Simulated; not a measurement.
**The cluster TlF₂−: a short trajectory**

Aim: follow the cluster TlF₂− for 15 steps at constant energy (700 K) and see how far bonds stretch and how energy moves between motion and potential.

Program: an electronic-structure code, Gaussian basis. Level of theory: r2SCAN/def2-SVP with rVV10 dispersion. These are calculated values, not measurements.

### Step 1. The geometry

The geometry comes from an earlier relaxation with PBE0-D4 in a triple-zeta def2 set; it is a stationary point. Tl takes the def2 core potential; no spin-orbit term is included.

3 atoms, charge -1, spin multiplicity 1.

Atoms are counted from 1 here; the program's logs count them from 0.

Bond lengths: Tl1–F2 2.208 Å, Tl1–F3 2.208 Å. Angles: F2–Tl1–F3 99.5°.

### Step 2. Dynamics

in.yaml reads:

```yaml
crystal:
  periodic: [false, false, false]
  atoms:
    - {symbol: Tl, position_ang: [-0.247043, -0.794783, -0.461366]}
    - {symbol: F, position_ang: [-0.984492, 1.274615, -0.687236]}
    - {symbol: F, position_ang: [1.231535, -0.479833, 1.148602]}
basis:
  gaussian: {orbitals: def2-SVP}
total_charge: -1
hamiltonian: {xc: {name: r2SCAN}, dispersion: rvv10}
md: {timestep: 2 fs, n_steps: 15, ensemble: nve, temperature: 700, initial_velocities: maxwell_boltzmann, seed: 992}
scf: {omitted_lower_state_checks: [starts]}
```

On the command line:

```bash
dft run in.yaml --threads 4 --pin off --events-out ev --progress --plain --max-ram 3916MiB
```

Log, cut to the lines that bear on the results:

```text
Functional definition: r2SCAN+rVV10
  name "r2SCAN+rVV10"
  cite "Furness, Kaplan, Ning, Perdew & Sun, J. Phys. Chem. Lett. 11, 8208 (2020) doi:10.1021/acs.jpclett.0c02405"
  cite "Furness, Kaplan, Ning, Perdew & Sun, J. Phys. Chem. Lett. 11, 9248 (2020) doi:10.1021/acs.jpclett.0c03077"
  cite "Vydrov & Van Voorhis, J. Chem. Phys. 133, 244103 (2010) doi:10.1063/1.3521275"
  cite "Sabatini, Gorni & de Gironcoli, Phys. Rev. B 87, 041108(R) (2013) doi:10.1103/PhysRevB.87.041108"
  cite "Ning et al., Phys. Rev. B 106, 075422 (2022) doi:10.1103/PhysRevB.106.075422"
  parent "r2scan"
[...]
588 factors; their error is unknown
[...]
mean field -10124.66861882 eV, -372.0747089948 hartree, gradient 3.6e-5 eV, S^2 0.000000; 0 other end points of the search recorded, 0 dependent functions left out
[...]
reference -10124.66863238 eV, -372.0747094932 hartree; 20, 20 occupied and 34, 34 virtual orbitals, 588 factors
md step     0: t =     0.00 fs  T =   700.0 K  F+E_penalty+E_count = -10124.66861882 eV  E_kin = 0.090482 eV  conserved = -10124.57813682 eV  (23 SCF iters)
[...]
md step     4: t =     8.00 fs  T =   653.5 K  F+E_penalty+E_count = -10124.66264451 eV  E_kin = 0.084469 eV  conserved = -10124.57817517 eV  (30 SCF iters)
[...]
md step     8: t =    16.00 fs  T =   512.8 K  F+E_penalty+E_count = -10124.64443399 eV  E_kin = 0.066283 eV  conserved = -10124.57815075 eV  (31 SCF iters)
[...]
md step    12: t =    24.00 fs  T =   325.5 K  F+E_penalty+E_count = -10124.62015687 eV  E_kin = 0.042079 eV  conserved = -10124.57807753 eV  (31 SCF iters)
[...]
md step    14: t =    28.00 fs  T =   255.3 K  F+E_penalty+E_count = -10124.61106944 eV  E_kin = 0.033006 eV  conserved = -10124.57806391 eV  (31 SCF iters)
[...]
md step    15: t =    30.00 fs  T =   230.7 K  F+E_penalty+E_count = -10124.60788381 eV  E_kin = 0.029817 eV  conserved = -10124.57806713 eV  (13 SCF iters)
Total energy: -10124.60789743 eV, -372.0724775250 hartree
Atom 0 at    -0.242021    -0.771643    -0.450177 Å, force     0.054568    -0.951958    -0.190347 eV/Å
Atom 1 at    -1.055677     1.170619    -0.787773 Å, force    -0.067456     0.671864     0.104424 eV/Å
Atom 2 at     1.248698    -0.624767     1.128775 Å, force     0.012888     0.280095     0.085923 eV/Å
Dipole moment:    -0.205605    -0.548318    -0.354649 e Å
Checks for a lower state left out: starts
```

Run time: 18 s. Hardware: 4 threads of Arm Neoverse V1, shared host.

### Step 3. Frames and traces

Step by step, with energies from the first frame:

| time (fs) | T (K) | potential (meV) | conserved (meV) | Tl1–F2 (Å) |
| --- | --- | --- | --- | --- |
| 0.0 | 700 | 0.0 | 0.00 | 2.208 |
| 2.0 | 695 | 0.7 | -0.01 | 2.202 |
| 4.0 | 686 | 1.8 | -0.02 | 2.194 |
| 6.0 | 673 | 3.5 | -0.03 | 2.186 |
| 8.0 | 653 | 6.0 | -0.04 | 2.178 |
| 10.0 | 628 | 9.3 | -0.04 | 2.170 |
| 12.0 | 595 | 13.5 | -0.04 | 2.162 |
| 14.0 | 557 | 18.5 | -0.03 | 2.154 |
| 16.0 | 513 | 24.2 | -0.01 | 2.147 |
| 18.0 | 465 | 30.3 | 0.00 | 2.141 |
| 20.0 | 417 | 36.6 | 0.02 | 2.137 |
| 22.0 | 369 | 42.8 | 0.04 | 2.133 |
| 24.0 | 326 | 48.5 | 0.06 | 2.131 |
| 26.0 | 287 | 53.4 | 0.07 | 2.130 |
| 28.0 | 255 | 57.5 | 0.07 | 2.130 |
| 30.0 | 231 | 60.7 | 0.07 | 2.133 |

Positions (Å) and forces (eV/Å) at 30.0 fs:

```xyz
3

Tl   -0.242   -0.772   -0.450    0.055   -0.952   -0.190
F    -1.056    1.171   -0.788   -0.067    0.672    0.104
F     1.249   -0.625    1.129    0.013    0.280    0.086
```

### Step 4. Outcome

```
                              quantity                          value
                                length             15 steps of 2.0 fs
     temperature, first and last frame                     700, 231 K
              temperature, second half  mean 358 K, from 231 to 513 K
                swing of the potential                         61 meV
largest change of the conserved energy                       0.07 meV
                       range of Tl1–F2               2.130 to 2.208 Å
```

**Reading.** The conserved energy moves by 0.07 meV, 0.1 % of the potential's swing, so the step is short enough for this stretch. Tl1–F2 swings most, by 0.08 Å; no bond breaks. A run of 30 fs gives no averages.
